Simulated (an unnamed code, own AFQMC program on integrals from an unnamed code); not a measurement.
# BNH2 (triplet): quantum Monte Carlo beside coupled cluster at scale of all distances = 1.131, cc-pVDZ, part 2 of 2

unnamed code, Gaussian basis, and an in-house AFQMC program on its integrals; all values are calculated; cc-pVDZ, frozen cores. The steps go on from the part before.

### 11 CCSD(T) on UHF

in.yaml

```yaml
crystal:
  periodic: [false, false, false]
  atoms:
    - {symbol: B, position_ang: [0.000000, 0.000000, 0.971357]}
    - {symbol: N, position_ang: [0.000000, 0.000000, -0.575236]}
    - {symbol: H, position_ang: [0.000000, -0.951114, -1.212467]}
    - {symbol: H, position_ang: [0.000000, 0.951114, -1.212467]}
basis:
  gaussian: {orbitals: cc-pVDZ}
magnetization: {spin_polarized: true, initial_magnetization: 2}
correlation: {method: ccsd_t, electrons: outside_noble_gas, hamiltonian_folder: ham}
```

Started as:

```sh
$ dft run in.yaml --threads 1 --pin off --events-out ev --progress --plain --max-ram 1382MiB
```

Output:

```text
Functional definition: HF
  name "HF"
  cite "Fock, Z. Phys. 61, 126 (1930) doi:10.1007/BF01340294"
  parent pbe
  exchange = exact_x
  correlation = 0
359 factors; integrals over basis functions are off by at most 1.0e-3 eV
mean field evaluation 1: about -2178.6861 eV, gradient 1.6e1 eV
mean field evaluation 2: about -2178.6871 eV, gradient 1.6e1 eV
mean field evaluation 4: about -2180.9434 eV, gradient 3.7e0 eV
mean field evaluation 8: about -2181.2469 eV, gradient 2.2e-1 eV
mean field evaluation 16: about -2178.6859 eV, gradient 1.6e1 eV
mean field evaluation 32: about -2178.6577 eV, gradient 2.1e-6 eV
mean field evaluation 64: about -2179.8444 eV, gradient 3.3e0 eV
mean field evaluation 96: about -2176.8571 eV, gradient 1.3e-2 eV
mean field evaluation 128: about -2178.6575 eV, gradient 1.1e-1 eV
mean field evaluation 160: about -2178.6577 eV, gradient 2.1e-6 eV
mean field evaluation 192: about -2180.0107 eV, gradient 5.4e-2 eV
mean field evaluation 224: about -2175.7824 eV, gradient 4.5e-4 eV
mean field -2181.24959961 eV, -80.1594442816 hartree, gradient 1.2e-6 eV, S^2 2.027839; 7 other end points of the search recorded, 0 dependent functions left out
determinant -2181.24959961 eV, -80.1594442816 hartree, with singles and doubles -2187.80730857 eV, -80.4004356409 hartree
determinant -2180.00942668 eV, -80.1138687671 hartree, with singles and doubles -2186.33126686 eV, -80.3461921085 hartree
determinant -2178.65773717 eV, -80.0641950937 hartree, with singles and doubles -2185.13351454 eV, -80.3021755227 hartree
determinant -2178.01992849 eV, -80.0407560572 hartree, with singles and doubles -2184.39557481 eV, -80.2750567377 hartree
2 core orbitals not correlated: weight in the atoms' cores, before any rotation towards them, 1.000 or more for the frozen orbitals, at most 0.000 for the correlated occupied ones
reference -2181.24959961 eV, -80.1594442816 hartree; 6, 4 occupied and 30, 32 virtual orbitals, 359 factors
second order -6.03802824 eV of doubles, -0.00000000 eV of singles
cycle   1  -6.55792098 eV  change   -2.1e-4 eV  update   1.5e-3
cycle   2  -6.55834621 eV  change   -4.3e-4 eV  update   1.1e-3
cycle   3  -6.55820188 eV  change    1.4e-4 eV  update   3.6e-4
cycle   4  -6.55850340 eV  change   -3.0e-4 eV  update   1.6e-4
cycle   5  -6.55884030 eV  change   -3.4e-4 eV  update   4.9e-5
cycle   6  -6.55887406 eV  change   -3.4e-5 eV  update   2.0e-5
cycle   7  -6.55885459 eV  change    1.9e-5 eV  update   7.3e-6
cycle   8  -6.55885201 eV  change    2.6e-6 eV  update   2.3e-6
perturbative correction -0.22235864 eV, -0.0081715293 hartree
Total energy: -2188.03081026 eV, -80.4086491766 hartree
```

Wall time 4.1 s (1 thread of Intel Xeon Platinum 8259CL at 2.50GHz (Skylake/Cascade Lake), shared host).

From the report: ⟨S²⟩ of the determinant 2.028 (pure triplet: 2.00); correlation -6.7812 eV; T1 0.024; largest double amplitude 0.07.

This run also writes the integrals to the folder ham.

### 12 CCSDT(Q) on UHF

Edit in.yaml of step 11 so:

```diff
@@ -10,2 +10,2 @@
 magnetization: {spin_polarized: true, initial_magnetization: 2}
-correlation: {method: ccsd_t, electrons: outside_noble_gas, hamiltonian_folder: ham}
+correlation: {method: ccsdt_q, electrons: outside_noble_gas}
```

The command is unchanged.

Output:

```text
Functional definition: HF
  name "HF"
  cite "Fock, Z. Phys. 61, 126 (1930) doi:10.1007/BF01340294"
  parent pbe
  exchange = exact_x
  correlation = 0
714 factors; integrals over basis functions are off by at most 2.3e-7 eV
mean field evaluation 1: about -2178.6861 eV, gradient 1.6e1 eV
mean field evaluation 2: about -2178.6872 eV, gradient 1.6e1 eV
mean field evaluation 4: about -2180.9435 eV, gradient 3.7e0 eV
mean field evaluation 8: about -2181.2470 eV, gradient 2.2e-1 eV
mean field evaluation 16: about -2178.6859 eV, gradient 1.6e1 eV
mean field evaluation 32: about -2178.6578 eV, gradient 2.1e-6 eV
mean field evaluation 64: about -2179.8444 eV, gradient 3.3e0 eV
mean field evaluation 96: about -2176.8572 eV, gradient 1.3e-2 eV
mean field evaluation 128: about -2178.6576 eV, gradient 1.1e-1 eV
mean field evaluation 160: about -2178.6578 eV, gradient 2.1e-6 eV
mean field evaluation 192: about -2180.0107 eV, gradient 5.4e-2 eV
mean field evaluation 224: about -2175.7825 eV, gradient 4.5e-4 eV
mean field -2181.24962211 eV, -80.1594451085 hartree, gradient 1.2e-6 eV, S^2 2.027839; 7 other end points of the search recorded, 0 dependent functions left out
determinant -2181.24962211 eV, -80.1594451085 hartree, with singles and doubles -2187.80732278 eV, -80.4004361632 hartree
determinant -2180.00945463 eV, -80.1138697940 hartree, with singles and doubles -2186.33128626 eV, -80.3461928215 hartree
determinant -2178.65775737 eV, -80.0641958360 hartree, with singles and doubles -2185.13353267 eV, -80.3021761889 hartree
determinant -2178.01994569 eV, -80.0407566892 hartree, with singles and doubles -2184.39559120 eV, -80.2750573399 hartree
2 core orbitals not correlated: weight in the atoms' cores, before any rotation towards them, 1.000 or more for the frozen orbitals, at most 0.000 for the correlated occupied ones
reference -2181.24962211 eV, -80.1594451085 hartree; 6, 4 occupied and 30, 32 virtual orbitals, 714 factors
second order -6.03804070 eV of doubles, -0.00000000 eV of singles
cycle   1  -6.25455478 eV  change   -2.2e-1 eV  update   8.3e-2
cycle   2  -6.58062462 eV  change   -3.3e-1 eV  update   3.9e-2
cycle   3  -6.81180870 eV  change   -2.3e-1 eV  update   2.6e-2
cycle   4  -6.79707564 eV  change    1.5e-2 eV  update   1.1e-2
cycle   5  -6.79305330 eV  change    4.0e-3 eV  update   7.2e-3
cycle   6  -6.80313789 eV  change   -1.0e-2 eV  update   3.5e-3
cycle   7  -6.80520744 eV  change   -2.1e-3 eV  update   2.3e-3
cycle   8  -6.80479971 eV  change    4.1e-4 eV  update   1.3e-3
cycle   9  -6.80561450 eV  change   -8.1e-4 eV  update   5.4e-4
cycle  10  -6.80551922 eV  change    9.5e-5 eV  update   2.5e-4
cycle  11  -6.80579670 eV  change   -2.8e-4 eV  update   1.4e-4
cycle  12  -6.80579809 eV  change   -1.4e-6 eV  update   6.4e-5
cycle  13  -6.80585019 eV  change   -5.2e-5 eV  update   3.4e-5
cycle  14  -6.80583935 eV  change    1.1e-5 eV  update   1.4e-5
cycle  15  -6.80584503 eV  change   -5.7e-6 eV  update   6.1e-6
cycle  16  -6.80584398 eV  change    1.0e-6 eV  update   3.0e-6
cycle  17  -6.80584293 eV  change    1.0e-6 eV  update   1.5e-6
cycle  18  -6.80584348 eV  change   -5.5e-7 eV  update   7.8e-7
cycle  19  -6.80584394 eV  change   -4.6e-7 eV  update   4.5e-7
perturbative correction -0.02268232 eV, -0.0008335600 hartree
Total energy: -2188.07814838 eV, -80.4103888202 hartree
```

It took 23 s on 1 thread of Intel Xeon Platinum 8259CL at 2.50GHz (Skylake/Cascade Lake), shared host; peak memory 0.26 GiB.

From the report: ⟨S²⟩ of the determinant 2.028 (pure triplet: 2.00); correlation -6.8285 eV; T1 0.026; largest double amplitude 0.08.

### 13 Phaseless AFQMC, CISD trial on UHF

It reads the integrals that the CCSD(T) run on this determinant wrote.

Started as:

```sh
$ afqmc ham --method phaseless --trial cisd --walkers 60 --populations 1 --least-time 40 --time-step 0.005 --steps-per-block 50 --equilibration-blocks 28 --max-blocks 300 --target-error 0.00038 --factor-cut 1e-05 --start spin_pure --seed 3158 --release-times 0.24,0.51,0.99,1.62,2.4 --release-step 0.03 --release-every 4 --taylor-order 6
```

Output:

```text
orbitals 36  electrons 6 4  factors 275 of 359
reference energy -80.15944428 Eh
CCSD correlation -0.24103326 Eh in 13 cycles, weight of the determinant in the CISD state 0.8946
energy of the start -80.399934 Eh
 block  time / (1/Eh)  mean weight  energy / Eh
     1     0.250  1.0001  -80.398198
     2     0.500  0.9984  -80.398541
     3     0.750  1.0015  -80.399957
     4     1.000  1.0045  -80.405377
     5     1.250  1.0023  -80.406751
     6     1.500  0.9991  -80.408304
     7     1.750  1.0008  -80.402846
     8     2.000  0.9988  -80.402588
     9     2.250  1.0015  -80.408217
    10     2.500  0.9979  -80.408710
    17     4.250  1.0000  -80.404006
    25     6.250  1.0024  -80.403738
    33     8.250  1.0016  -80.412895
    41    10.250  1.0019  -80.409150
    49    12.250  1.0024  -80.416800
    57    14.250  0.9987  -80.416140
    65    16.250  1.0001  -80.409153
    73    18.250  0.9981  -80.409812
    81    20.250  1.0010  -80.410089
    89    22.250  1.0007  -80.413688
    97    24.250  0.9984  -80.408252
   105    26.250  0.9982  -80.411177
   113    28.250  1.0007  -80.411940
   121    30.250  0.9999  -80.416630
   129    32.250  1.0000  -80.410672
   137    34.250  0.9987  -80.408660
   145    36.250  0.9994  -80.407222
   153    38.250  1.0014  -80.408528
   161    40.250  0.9996  -80.414657
   169    42.250  0.9990  -80.402792
   177    44.250  0.9976  -80.404823
   185    46.250  0.9971  -80.407623
   193    48.250  0.9986  -80.412350
   201    50.250  1.0000  -80.408643
   209    52.250  1.0003  -80.407050
   217    54.250  1.0000  -80.408637
   225    56.250  1.0016  -80.409845
   233    58.250  0.9996  -80.404487
   241    60.250  1.0025  -80.408472
   249    62.250  0.9961  -80.409859
   257    64.250  0.9986  -80.414012
   265    66.250  1.0011  -80.407309
   273    68.250  1.0011  -80.406709
   281    70.250  0.9986  -80.412425
   289    72.250  1.0014  -80.409491
   297    74.250  0.9997  -80.403826
   305    76.250  0.9996  -80.407387
   313    78.250  1.0017  -80.410851
   321    80.250  1.0003  -80.405137
blocks merged  error / Eh  count
     1  0.000334  300
     2  0.000411  150
     4  0.000481  75
     8  0.000516  37
    16  0.000486  18
    32  0.000483  9
released: time / (1/Eh)  energy / Eh  error  mean overlap
  0.24  -80.409263  0.000567  0.9887
  0.51  -80.410217  0.000616  0.9814
  0.99  -80.410338  0.000602  0.9983
  1.62  -80.410995  0.000551  0.9823
  2.40  -80.410372  0.000820  0.9881
energy -80.408872 +/- 0.000516 Eh
```

Energy -2188.0369 ± 0.0140 eV. Caveats: constraint bias not in the error.

### 14 AFQMC on the ladder

On the ROHF determinant, counted from CCSDT(Q) (a yardstick, not exact):

```csv
level,energy (eV),from CCSDT(Q) (meV),statistical error (meV)
HF,-2181.1809,+6894.5,
MP2,-2187.2498,+825.6,
CCSD,-2187.8080,+267.5,
CCSD(T),-2188.0309,+44.5,
CCSDT(Q),-2188.0754,0.0,
"Phaseless AFQMC, CISD trial, step 0.005, 60 walkers",-2188.0531,+22.3,20.1
```

On the UHF determinant, counted from CCSDT(Q) (a yardstick, not exact):

```csv
level,energy (eV),from CCSDT(Q) (meV),statistical error (meV)
HF,-2181.2496,+6828.5,
MP2,-2187.2876,+790.5,
CCSD,-2187.8085,+269.7,
CCSD(T),-2188.0308,+47.3,
CCSDT(Q),-2188.0781,0.0,
"Phaseless AFQMC, CISD trial, step 0.005, 60 walkers",-2188.0369,+41.3,14.0
```

The functionals' totals stand on their own zeros and serve differences with other points: PBE -2191.308 eV; r2SCAN -2193.083 eV; PBE0 -2191.443 eV; B3LYP -2194.229 eV; wB97M-V -2192.903 eV; B2PLYP -2191.767 eV.

### 15 Outcome

The summary covers parts 1 to 2.

```
                                         quantity             value
                    CCSD(T) on ROHF from CCSDT(Q)         +44.5 meV
Phaseless AFQMC, CISD trial on ROHF from CCSDT(Q)  +22.3 ± 20.1 meV
                     CCSD(T) on UHF from CCSDT(Q)         +47.3 meV
 Phaseless AFQMC, CISD trial on UHF from CCSDT(Q)  +41.3 ± 14.0 meV
```

On ROHF the phaseless walk with the CISD trial lies +22.3 meV from CCSDT(Q), within three error bars. On UHF the phaseless walk with the CISD trial lies +41.3 meV from CCSDT(Q), within three error bars. Error bars are statistical and leave out the constraint, the time step and what remains of the start.
